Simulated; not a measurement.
# BH₄O (doublet): inputs that go wrong at distance B1–H4 along a hydrogen transfer = 1.110 Å

2 inputs are run for BH₄O (doublet) as typed; the log has to tell whether the result can be used and what must change.

The runs use an electronic-structure code, Gaussian basis; the settings change from run to run.

5 further runs of the same task are left out: 1 for a mislabelled method, 2 that didn't finish, 2 set aside as unsound or not needed.

**1. The system**

The geometry derives from fragments relaxed apart (PBE0/def2-TZVP) and kept rigid, so it is no stationary point. A hydrogen atom is moved between rigid fragments.

6 atoms, charge 0, spin multiplicity 2.

Atoms are counted from 1 here; the program's logs count them from 0.

Bond lengths: B1–H2 1.193 Å, B1–H3 1.193 Å, B1–H4 1.110 Å, O5–H6 0.973 Å. Angles: H2–B1–H3 120.0°, H2–B1–H4 120.0°, H3–B1–H4 120.0°.

**2. Input 1**

in.yaml reads:

```yaml
crystal:
  periodic: [false, false, false]
  atoms:
    - {symbol: B, position_ang: [-1.397868, 0.030718, 0.000000]}
    - {symbol: H, position_ang: [-1.994601, 1.064290, 0.000000]}
    - {symbol: H, position_ang: [-1.994601, -1.002853, 0.000000]}
    - {symbol: H, position_ang: [-0.287868, 0.030718, 0.000000]}
    - {symbol: O, position_ang: [1.127132, 0.030718, 0.000000]}
    - {symbol: H, position_ang: [1.378991, -0.909232, 0.000000]}
basis:
  gaussian: {orbitals: STO-3G}
magnetization: {spin_polarized: false, initial_magnetization: 1}
correlation: {method: sc_nevpt2, electrons: all, active_space: {window: {electrons: 3, orbitals: 3}, places: [1, 2]}}
scf: {omitted_lower_state_checks: [cluster_reference]}
```

On the command line:

```console
$ dft run in.yaml --threads 1 --pin off --events-out ev --progress --plain --max-ram 2393MiB
```

The program printed:

```text
Error: invalid value for `correlation.active_space`: name one of window, places and ras
```

It took 0.03 s on 1 thread of Intel Xeon Platinum 8488C, shared host.

Diagnosis: The run was refused. The active space is defined twice. Fix: keep one definition.

**3. Input 2**

in.yaml reads:

```yaml
crystal:
  periodic: [false, false, false]
  atoms:
    - {symbol: B, position_ang: [-1.994601, 1.364290, 0.000000]}
    - {symbol: H, position_ang: [-1.994601, 1.064290, 0.000000]}
    - {symbol: H, position_ang: [-1.994601, -1.002853, 0.000000]}
    - {symbol: H, position_ang: [-0.287868, 0.030718, 0.000000]}
    - {symbol: O, position_ang: [1.127132, 0.030718, 0.000000]}
    - {symbol: H, position_ang: [1.378991, -0.909232, 0.000000]}
basis:
  gaussian: {orbitals: cc-pVDZ}
magnetization: {spin_polarized: true, initial_magnetization: 1}
hamiltonian: {xc: {name: PBE}}
correlation: {method: bccd, electrons: outside_noble_gas}
accuracy: high
```

Same command.

The program printed, cut to the lines that bear on the results:

```text
Functional definition: PBE
  name "PBE"
  cite "Perdew, Burke & Ernzerhof, Phys. Rev. Lett. 77, 3865 (1996) doi:10.1103/PhysRevLett.77.3865"
  parent pbe
[...]
966 factors; integrals over basis functions are off by at most 3.4e-9 eV
[...]
mean field -2687.39985512 eV, -98.7601230907 hartree, gradient 1.2e-8 eV, S^2 1.386223; 10 other end points of the search recorded, 0 dependent functions left out
2 core orbitals not correlated: weight in the atoms' cores, before any rotation towards them, 0.999 or more for the frozen orbitals, at most 0.000 for the correlated occupied ones
reference -2674.04998638 eV, -98.2695244633 hartree; 7, 6 occupied and 39, 40 virtual orbitals, 966 factors
second order -7.78001689 eV of doubles, -0.47512420 eV of singles
cycle   1  -8.35874642 eV  change   -1.1e-1 eV  update   9.3e-2
[...]
cycle 108  -8.91145176 eV  change  -3.3e-10 eV  update  4.3e-10
Total energy: -2682.96143814 eV, -98.5970142749 hartree
```

Run time: 27 s. Hardware: 1 thread of Intel Xeon Platinum 8488C, shared host; peak memory 0.27 GiB.

Diagnosis: The run converged, which proves nothing about the input. One atom lies on top of another. The shortest distance is 0.30 Å, against 0.97 Å in the geometry of step 1. Its energy belongs to another geometry. Fix: restore its position.

**4. Summary**

```
input               level      ended                              cause    time
    1  NEVPT2(3,3)/STO-3G    refused  the active space is defined twice  0.03 s
    2        BCCD/cc-pVDZ  converged    one atom lies on top of another    27 s
```

1 refused, 1 converged. The input that converges on a wrong geometry or spin is the dangerous one: no error points at it, so geometry and ⟨S²⟩ have to be checked.
